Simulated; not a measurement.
# Europium, bcc under r²SCAN: testing the plane-wave cutoff

Aim: find which plane-wave cutoff is enough for energy and pressure and moments. The geometry was relaxed under r²SCAN beforehand and stays fixed; 9 values are run, from 150 to 800 eV. Wanted are the values from which on the energy stays within 10 and 1 meV/atom, and the pressure within 0.5 GPa, of the last run. Within the series other settings stay, but some runs also write fields, which adds to their time. The moments start as that relaxation left them.

Method: DFT r²SCAN, plane waves with PAW, scalar-relativistic.

## (1) The starting structure

Symmetry: Im-3m, No. 229, cubic system. Conventional cell: a = 4.455 Å, b = 4.455 Å, c = 4.455 Å, α = 90.00°, β = 90.00°, γ = 90.00°. Around Eu (site symmetry m-3m) lie 8 Eu at 3.86 Å.

Coordinates:

```cif
data_structure
_symmetry_space_group_name_H-M 'Im-3m'
_symmetry_Int_Tables_number 229
_cell_length_a 4.4549
_cell_length_b 4.4549
_cell_length_c 4.4549
_cell_angle_alpha 90.000
_cell_angle_beta 90.000
_cell_angle_gamma 90.000
_cell_volume 88.42
loop_
_atom_site_label
_atom_site_type_symbol
_atom_site_symmetry_multiplicity
_atom_site_Wyckoff_symbol
_atom_site_fract_x
_atom_site_fract_y
_atom_site_fract_z
_atom_site_occupancy
Eu1 Eu 2 a 0.00000 0.00000 0.00000 1
```

Starting moments (μB): +7.31.

## (2) The usual settings first

The input, input.yaml:

```yaml
crystal:
  lattice:
    - [-2.2274745855, 2.2274745855, 2.2274745855]
    - [2.2274745855, -2.2274745855, 2.2274745855]
    - [2.2274745855, 2.2274745855, -2.2274745855]
  atoms:
    - { symbol: Eu, position: [0.0, 0.0, 0.0], spin: 7.31 }
hamiltonian:
  xc: r2scan
  pseudopotentials:
    kind: paw
    paw:
      Eu: "pseudopotentials/Eu.paw"
basis:
  ecutwfc: 500
  fft_grid_basis: typed
kpoints:
  mp_grid: { grid: [13, 13, 13], shift: [0, 0, 0] }
magnetization:
  spin_polarized: true
scf:
  occupations: { method: fermi_dirac, width: 0.05 }
  lower_state_search: "off"
output:
  stress: true
  write_density: true
  write_potential: true
  elf: true
  volumetric_format: npy
```

The run is started by

```sh
dft run input.yaml --threads 2 --pin off --max-ram 5120MiB --backend cpu --events-out ev --progress --plain --runs-dir out
```

## (3) With a cutoff of 150 eV

The run at 150 eV.

Changes to input.yaml since step 2:

```diff
@@ -14,6 +14,6 @@
 basis:
-  ecutwfc: 500
+  ecutwfc: 150
   fft_grid_basis: typed
 kpoints:
-  mp_grid: { grid: [13, 13, 13], shift: [0, 0, 0] }
+  mp_grid: { grid: [10, 10, 10], shift: [0, 0, 0] }
 magnetization:
@@ -25,5 +25 @@
   stress: true
-  write_density: true
-  write_potential: true
-  elf: true
-  volumetric_format: npy
```

## (4) With a cutoff of 200 eV

The run at 200 eV.

Changes to input.yaml since step 3:

```diff
@@ -14,3 +14,3 @@
 basis:
-  ecutwfc: 150
+  ecutwfc: 200
   fft_grid_basis: typed
@@ -25 +25,5 @@
   stress: true
+  write_density: true
+  write_potential: true
+  elf: true
+  volumetric_format: npy
```

## (5) With a cutoff of 250 eV

The run at 250 eV.

Changes to input.yaml since step 4:

```diff
@@ -14,3 +14,3 @@
 basis:
-  ecutwfc: 200
+  ecutwfc: 250
   fft_grid_basis: typed
@@ -25,5 +25 @@
   stress: true
-  write_density: true
-  write_potential: true
-  elf: true
-  volumetric_format: npy
```

## (6) With a cutoff of 300 eV

The run at 300 eV.

Changes to input.yaml since step 5:

```diff
@@ -14,3 +14,3 @@
 basis:
-  ecutwfc: 250
+  ecutwfc: 300
   fft_grid_basis: typed
```

## (7) With a cutoff of 350 eV

The run at 350 eV.

Changes to input.yaml since step 6:

```diff
@@ -14,3 +14,3 @@
 basis:
-  ecutwfc: 300
+  ecutwfc: 350
   fft_grid_basis: typed
```

## (8) With a cutoff of 420 eV

The run at 420 eV.

Changes to input.yaml since step 7:

```diff
@@ -14,3 +14,3 @@
 basis:
-  ecutwfc: 350
+  ecutwfc: 420
   fft_grid_basis: typed
```

## (9) With a cutoff of 500 eV

The run at 500 eV.

Changes to input.yaml since step 8:

```diff
@@ -14,3 +14,3 @@
 basis:
-  ecutwfc: 420
+  ecutwfc: 500
   fft_grid_basis: typed
```

## (10) With a cutoff of 600 eV

The run at 600 eV.

Changes to input.yaml since step 9:

```diff
@@ -14,3 +14,3 @@
 basis:
-  ecutwfc: 500
+  ecutwfc: 600
   fft_grid_basis: typed
```

## (11) With a cutoff of 800 eV

The run at 800 eV.

Changes to input.yaml since step 10:

```diff
@@ -14,3 +14,3 @@
 basis:
-  ecutwfc: 600
+  ecutwfc: 800
   fft_grid_basis: typed
```

(Steps that only read results are left out.)

Before running it: what results should come out?

**Answer**, as computed:

```
                                                                      quantity                                 value
                                   E(σ → 0) stays within 10 meV/atom of 800 eV                        from 500 eV on
                                              E(σ → 0) stays within 1 meV/atom             not reached before 800 eV
                                                 pressure stays within 0.5 GPa                        from 300 eV on
                                                            pressure at 800 eV                             -0.02 GPa
                                               CPU time, dearest over cheapest                                    11
run at the usual settings (mesh 13×13×13 against the series' 10×10×10, 500 eV)  +0.2 meV/atom from 800 eV, -0.08 GPa
```

What this shows: At 150 eV the energy differs by +69403 meV/atom and the pressure by +11.7 GPa. The energy falls at each step up in cutoff, as the variational principle asks. The total energy has not settled to 1 meV/atom before the last cutoff. The largest moment goes from 7.30 μB at 800 eV to 3.91 μB at 150 eV. The cell taken over is 6 % smaller than the measured one (47.13 Å³/atom, COD). Open f shells have many self-consistent states; this one is what the start led to.

**Sources of the measured values.**

Europium metal is divalent at ambient pressure and becomes antiferromagnetic below a Néel temperature of 90 K, a value quoted from earlier work [2].

The metal is very soft. Synchrotron X-ray diffraction in a diamond anvil cell, on a polycrystalline sample of 99.98% purity at room temperature without a pressure medium, gave a bulk modulus of 10.9 ± 0.6 GPa and a pressure derivative of 3.0 ± 0.2 [1]. Both come from one third-order Birch–Murnaghan fit to the volumes of the bcc phase up to 12 GPa [1], so the two parameters are correlated. A later paper quotes a bulk modulus of 11 GPa from the literature [2], which is not necessarily an independent measurement. The room-temperature modulus belongs to the paramagnetic state and is lowered by thermal expansion relative to a static lattice. At room temperature the bcc structure transforms abruptly to hcp near 12 GPa [1].

The ¹⁵¹Eu Mössbauer isomer shift is −7.33 mm/s at ambient pressure, again an earlier value [2]. It rises under compression, reflecting a growing s-electron density at the nucleus [2]. Synchrotron Mössbauer spectroscopy gives an initial slope of about 0.35 mm/s per GPa up to 10 GPa, both at 44 K and at ambient temperature; earlier measurements to 1.6 GPa gave 0.48 ± 0.05 mm/s per GPa [2]. The different pressure ranges may account for part of the gap.

Sources

[1] "Pressure-Induced Structure Transitions in Eu Metal to 92 GPa" (2010, arXiv:1012.3782)
[2] "Synchrotron x-ray spectroscopy studies of valence and magnetic state in europium metal to extreme pressures" (2012, arXiv:1203.3387)

Run times: 10 timed runs behind this took 2.3 to 25 s of wall time each (median 10 s), on 2 threads of Arm Neoverse V2. The hosts were shared, and the program was a development build.
